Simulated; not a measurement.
# SiNH₄ (doublet): one geometry, many settings

Aim: run SiNH₄ (doublet) at one geometry under a spread of methods and options, and see what each costs and gives.

Method: the settings change from run to run; program: unnamed code, Gaussian basis.

21 further runs of the same task are left out: 1 for a known fault of the program, 11 that didn't finish, 9 set aside as unsound or not needed.

## 1. The system

The geometry is a PBE0/def2-TZVP stationary point (not a proven minimum).

6 atoms, charge 0, spin multiplicity 2.

Atoms are counted from 1 here; the program's logs count them from 0.

Bond lengths: Si1–N2 1.725 Å, Si1–H3 1.493 Å, Si1–H4 1.493 Å, N2–H5 1.008 Å, N2–H6 1.008 Å. Angles: N2–Si1–H3 107.3°, N2–Si1–H4 107.3°, H3–Si1–H4 110.5°, Si1–N2–H5 119.9°, Si1–N2–H6 119.9°, H5–N2–H6 110.9°.

## 2. NEVPT2(11,7)/STO-3G

Input file in.yaml:

```yaml
crystal:
  periodic: [false, false, false]
  atoms:
    - {symbol: Si, position_ang: [-0.090650, 0.000000, 0.595316]}
    - {symbol: N, position_ang: [0.112778, 0.000000, -1.117785]}
    - {symbol: H, position_ang: [0.579153, -1.226824, 1.121000]}
    - {symbol: H, position_ang: [0.579153, 1.226824, 1.121000]}
    - {symbol: H, position_ang: [-0.099805, -0.830073, -1.648445]}
    - {symbol: H, position_ang: [-0.099805, 0.830073, -1.648445]}
basis:
  gaussian: {orbitals: STO-3G}
magnetization: {spin_polarized: false, initial_magnetization: 1}
correlation: {method: sc_nevpt2, electrons: outside_noble_gas, active_space: {window: {electrons: 11, orbitals: 7}}}
output: {forces: true}
```

Command:

```sh
dft run in.yaml --threads 1 --pin off --events-out ev --progress --plain --max-ram 2393MiB
```

The log of the run:

```text
Functional definition: HF
  name "HF"
  cite "Fock, Z. Phys. 61, 126 (1930) doi:10.1007/BF01340294"
  parent pbe
  exchange = exact_x
  correlation = 0
212 factors; integrals over basis functions are off by at most 2.9e-5 eV
mean field evaluation 1: about -9295.0107 eV, gradient 1.2e1 eV
mean field evaluation 2: about -9295.0541 eV, gradient 1.2e1 eV
mean field evaluation 4: about -9295.7255 eV, gradient 1.5e0 eV
mean field evaluation 8: about -9295.7401 eV, gradient 2.9e-5 eV
mean field -9295.74008744 eV, -341.6121473346 hartree, gradient 2.4e-6 eV, S^2 0.750000; 0 other end points of the search recorded, 0 dependent functions left out
reference -9295.74008744 eV, -341.6121473346 hartree; 13, 12 occupied and 5, 6 virtual orbitals, 212 factors
state -9296.21968395 eV, -341.6297721813 hartree
state -9296.21968395 eV, -341.6297721813 hartree; corrected -9297.78519922 eV, -341.6873038061 hartree
WARN: 1 active orbitals are nearly empty or full. The corrections depend on them more than the energy does, and are more stable in an active space without them
the calculation of the forces begins
Total energy: -9297.78519922 eV, -341.6873038061 hartree
Atom 0 at    -0.090650     0.000000     0.595316 Å, force     0.130208     0.000000     1.641731 eV/Å
Atom 1 at     0.112778     0.000000    -1.117785 Å, force     1.443684    -0.000000     1.132013 eV/Å
Atom 2 at     0.579153    -1.226824     1.121000 Å, force    -0.283523     1.125430    -0.565444 eV/Å
Atom 3 at     0.579153     1.226824     1.121000 Å, force    -0.283523    -1.125430    -0.565444 eV/Å
Atom 4 at    -0.099805    -0.830073    -1.648445 Å, force    -0.503423    -1.074815    -0.821428 eV/Å
Atom 5 at    -0.099805     0.830073    -1.648445 Å, force    -0.503423     1.074815    -0.821428 eV/Å
Dipole moment:    -0.277608    -0.000000    -0.148521 e Å
```

Run time: 0.66 s. Hardware: 1 thread of Arm Neoverse V1, shared host.

From the report: 96 determinants; active occupations 2.00, 2.00, 2.00, 1.99, 1.98, 1.01, 0.02. The report marks this result as in doubt.

## 3. BCCD on UHF/6-31G*

in.yaml: that of step 2 with these lines changed.

```diff
@@ -10,5 +10,5 @@
 basis:
-  gaussian: {orbitals: STO-3G}
-magnetization: {spin_polarized: false, initial_magnetization: 1}
-correlation: {method: sc_nevpt2, electrons: outside_noble_gas, active_space: {window: {electrons: 11, orbitals: 7}}}
-output: {forces: true}
+  gaussian: {orbitals: "6-31G*"}
+magnetization: {spin_polarized: true, initial_magnetization: 1}
+correlation: {method: bccd, electrons: valence, diis_vectors: 4}
+scf: {lower_state_search: light}
```

The command is unchanged.

The log of the run:

```text
Functional definition: HF
  name "HF"
  cite "Fock, Z. Phys. 61, 126 (1930) doi:10.1007/BF01340294"
  parent pbe
  exchange = exact_x
  correlation = 0
430 factors; integrals over basis functions are off by at most 1.4e-3 eV
mean field evaluation 1: about -9404.0386 eV, gradient 2.0e1 eV
mean field evaluation 2: about -9404.0704 eV, gradient 2.0e1 eV
mean field evaluation 4: about -9405.9132 eV, gradient 2.0e0 eV
mean field evaluation 8: about -9405.9584 eV, gradient 2.0e-1 eV
mean field evaluation 16: about -9405.4183 eV, gradient 1.0e1 eV
mean field evaluation 32: about -9401.0492 eV, gradient 1.2e-1 eV
mean field -9405.95975754 eV, -345.6626455012 hartree, gradient 2.7e-6 eV, S^2 0.754739; 0 other end points of the search recorded, 0 dependent functions left out
6 core orbitals not correlated: weight in the atoms' cores, before any rotation towards them, 1.000 or more for the frozen orbitals, at most 0.000 for the correlated occupied ones
reference -9405.95975754 eV, -345.6626455012 hartree; 7, 6 occupied and 29, 30 virtual orbitals, 430 factors
second order -6.34862433 eV of doubles, -0.00000000 eV of singles
cycle   1  -6.81612662 eV  change   -4.7e-1 eV  update   6.6e-2
cycle   2  -7.05261261 eV  change   -2.4e-1 eV  update   2.4e-2
cycle   3  -7.09104584 eV  change   -3.8e-2 eV  update   1.2e-2
cycle   4  -7.08429396 eV  change    6.8e-3 eV  update   4.9e-3
cycle   5  -7.08324016 eV  change    1.1e-3 eV  update   2.6e-3
cycle   6  -7.08171764 eV  change    1.5e-3 eV  update   1.1e-3
cycle   7  -7.08236608 eV  change   -6.5e-4 eV  update   4.3e-4
cycle   8  -7.08254144 eV  change   -1.8e-4 eV  update   1.5e-4
cycle   9  -7.08271952 eV  change   -1.8e-4 eV  update   6.5e-5
cycle  10  -7.08274311 eV  change   -2.4e-5 eV  update   2.9e-5
cycle  11  -7.08274250 eV  change    6.2e-7 eV  update   1.4e-5
Total energy: -9413.04250004 eV, -345.9229314871 hartree
```

It took 1.1 s on 1 thread of Arm Neoverse V1, shared host.

From the report: ⟨S²⟩ of the determinant 0.755 (pure doublet: 0.75); correlation -7.0827 eV; largest double amplitude 0.03.

## 4. CCSD(T) on UHF/cc-pVDZ

in.yaml: that of step 3 with these lines changed.

```diff
@@ -10,5 +10,5 @@
 basis:
-  gaussian: {orbitals: "6-31G*"}
+  gaussian: {orbitals: cc-pVDZ}
 magnetization: {spin_polarized: true, initial_magnetization: 1}
-correlation: {method: bccd, electrons: valence, diis_vectors: 4}
-scf: {lower_state_search: light}
+correlation: {method: ccsd_t, electrons: outside_noble_gas}
+scf: {omitted_lower_state_checks: [cluster_reference]}
```

Launched as before.

The log of the run:

```text
Functional definition: HF
  name "HF"
  cite "Fock, Z. Phys. 61, 126 (1930) doi:10.1007/BF01340294"
  parent pbe
  exchange = exact_x
  correlation = 0
these checks for a lower state are left out or cut short: cluster_reference
493 factors; integrals over basis functions are off by at most 9.5e-4 eV
mean field evaluation 1: about -9404.6304 eV, gradient 1.9e1 eV
mean field evaluation 2: about -9404.6326 eV, gradient 1.9e1 eV
mean field evaluation 4: about -9406.5550 eV, gradient 2.0e0 eV
mean field evaluation 8: about -9406.6057 eV, gradient 2.9e-3 eV
mean field -9406.60566074 eV, -345.6863820058 hartree, gradient 2.9e-6 eV, S^2 0.755626; 0 other end points of the search recorded, 0 dependent functions left out
6 core orbitals not correlated: weight in the atoms' cores, before any rotation towards them, 1.000 or more for the frozen orbitals, at most 0.000 for the correlated occupied ones
reference -9406.60566074 eV, -345.6863820058 hartree; 7, 6 occupied and 39, 40 virtual orbitals, 493 factors
second order -7.12042773 eV of doubles, -0.00000000 eV of singles
cycle   1  -7.66335481 eV  change   -5.4e-1 eV  update   6.7e-2
cycle   2  -7.92069565 eV  change   -2.6e-1 eV  update   2.3e-2
cycle   3  -7.96496908 eV  change   -4.4e-2 eV  update   1.2e-2
cycle   4  -7.96228412 eV  change    2.7e-3 eV  update   5.4e-3
cycle   5  -7.96241730 eV  change   -1.3e-4 eV  update   2.5e-3
cycle   6  -7.96255288 eV  change   -1.4e-4 eV  update   9.0e-4
cycle   7  -7.96259114 eV  change   -3.8e-5 eV  update   2.4e-4
cycle   8  -7.96267635 eV  change   -8.5e-5 eV  update   9.2e-5
cycle   9  -7.96267317 eV  change    3.2e-6 eV  update   3.5e-5
cycle  10  -7.96267245 eV  change    7.2e-7 eV  update   1.5e-5
perturbative correction -0.19078911 eV, -0.0070113705 hartree
Total energy: -9414.75912230 eV, -345.9860161915 hartree
Checks for a lower state left out: cluster_reference
```

It took 1.6 s on 1 thread of Arm Neoverse V1, shared host.

From the report: ⟨S²⟩ of the determinant 0.756 (pure doublet: 0.75); correlation -8.1535 eV; T1 0.016; largest double amplitude 0.03.

## 5. MP2 on UHF/cc-pVDZ

in.yaml: that of step 4 with these lines changed.

```diff
@@ -12,3 +12,2 @@
 magnetization: {spin_polarized: true, initial_magnetization: 1}
-correlation: {method: ccsd_t, electrons: outside_noble_gas}
-scf: {omitted_lower_state_checks: [cluster_reference]}
+correlation: {method: mp2, electrons: outside_noble_gas}
```

Launched as before.

The log of the run:

```text
Functional definition: HF
  name "HF"
  cite "Fock, Z. Phys. 61, 126 (1930) doi:10.1007/BF01340294"
  parent pbe
  exchange = exact_x
  correlation = 0
493 factors; integrals over basis functions are off by at most 9.5e-4 eV
mean field evaluation 1: about -9404.6304 eV, gradient 1.9e1 eV
mean field evaluation 2: about -9404.6326 eV, gradient 1.9e1 eV
mean field evaluation 4: about -9406.5550 eV, gradient 2.0e0 eV
mean field evaluation 8: about -9406.6057 eV, gradient 2.9e-3 eV
mean field -9406.60566074 eV, -345.6863820058 hartree, gradient 2.9e-6 eV, S^2 0.755626; 0 other end points of the search recorded, 0 dependent functions left out
6 core orbitals not correlated: weight in the atoms' cores, before any rotation towards them, 1.000 or more for the frozen orbitals, at most 0.000 for the correlated occupied ones
reference -9406.60566074 eV, -345.6863820058 hartree; 7, 6 occupied and 39, 40 virtual orbitals, 493 factors
second order -7.12042773 eV of doubles, -0.00000000 eV of singles
Total energy: -9413.72608847 eV, -345.9480528984 hartree
```

It took 0.42 s on 1 thread of Arm Neoverse V1, shared host.

From the report: ⟨S²⟩ of the determinant 0.756 (pure doublet: 0.75).

## 6. BCCD/6-31G*

in.yaml: that of step 5 with these lines changed.

```diff
@@ -10,4 +10,6 @@
 basis:
-  gaussian: {orbitals: cc-pVDZ}
-magnetization: {spin_polarized: true, initial_magnetization: 1}
-correlation: {method: mp2, electrons: outside_noble_gas}
+  gaussian: {orbitals: "6-31G*", point_charges: [{charge: 1.00, position_ang: [3.631, 0.457, -0.268]}]}
+magnetization: {spin_polarized: false, initial_magnetization: 1}
+hamiltonian: {xc: {name: PBE0}}
+correlation: {method: bccd, electrons: valence}
+scf: {omitted_lower_state_checks: [cluster_reference]}
```

Same command.

The log of the run:

```text
Functional definition: PBE0
  name "PBE0"
  cite "Adamo & Barone, J. Chem. Phys. 110, 6158 (1999) doi:10.1063/1.478522"
  cite "Perdew, Burke & Ernzerhof, Phys. Rev. Lett. 77, 3865 (1996) doi:10.1103/PhysRevLett.77.3865"
  parent pbe
  parameter a = 0.25
  parameter kappa = 0.804
  parameter beta = 0.06672455060314922
  exchange = (1 - a)*pbe_x(kappa = kappa, mu = beta*pi^2/3) + a*exact_x
  correlation = pbe_c(beta = beta)
these checks for a lower state are left out or cut short: cluster_reference
430 factors; integrals over basis functions are off by at most 1.4e-3 eV
mean field evaluation 1: about -9421.6642 eV, gradient 4.9e1 eV
mean field evaluation 2: about -9421.6718 eV, gradient 4.9e1 eV
mean field evaluation 4: about -9425.9746 eV, gradient 1.2e1 eV
mean field evaluation 8: about -9426.4564 eV, gradient 4.9e-1 eV
mean field evaluation 16: about -9426.4574 eV, gradient 5.8e-5 eV
mean field -9426.45737193 eV, -346.4159189361 hartree, gradient 5.6e-6 eV, S^2 0.750000; 0 other end points of the search recorded, 0 dependent functions left out
6 core orbitals not correlated: weight in the atoms' cores, before any rotation towards them, 1.000 or more for the frozen orbitals, at most 0.000 for the correlated occupied ones
reference -9406.04327547 eV, -345.6657147283 hartree; 7, 6 occupied and 29, 30 virtual orbitals, 430 factors
second order -6.62617863 eV of doubles, -0.20969067 eV of singles
cycle   1  -7.11272720 eV  change   -2.8e-1 eV  update   6.3e-2
cycle   2  -7.30081360 eV  change   -1.9e-1 eV  update   2.0e-2
cycle   3  -7.35918945 eV  change   -5.8e-2 eV  update   7.8e-3
cycle   4  -7.36141091 eV  change   -2.2e-3 eV  update   2.1e-3
cycle   5  -7.36139180 eV  change    1.9e-5 eV  update   8.7e-4
cycle   6  -7.36127485 eV  change    1.2e-4 eV  update   3.4e-4
cycle   7  -7.36129580 eV  change   -2.1e-5 eV  update   1.5e-4
cycle   8  -7.36130096 eV  change   -5.2e-6 eV  update   5.6e-5
cycle   9  -7.36130459 eV  change   -3.6e-6 eV  update   2.0e-5
cycle  10  -7.36130178 eV  change    2.8e-6 eV  update   7.1e-6
Total energy: -9413.40457725 eV, -345.9362375791 hartree
Checks for a lower state left out: cluster_reference
```

Wall time 2.2 s (1 thread of Arm Neoverse V1, shared host).

From the report: correlation -7.3613 eV; largest double amplitude 0.03.

[end of part 1 of 2]
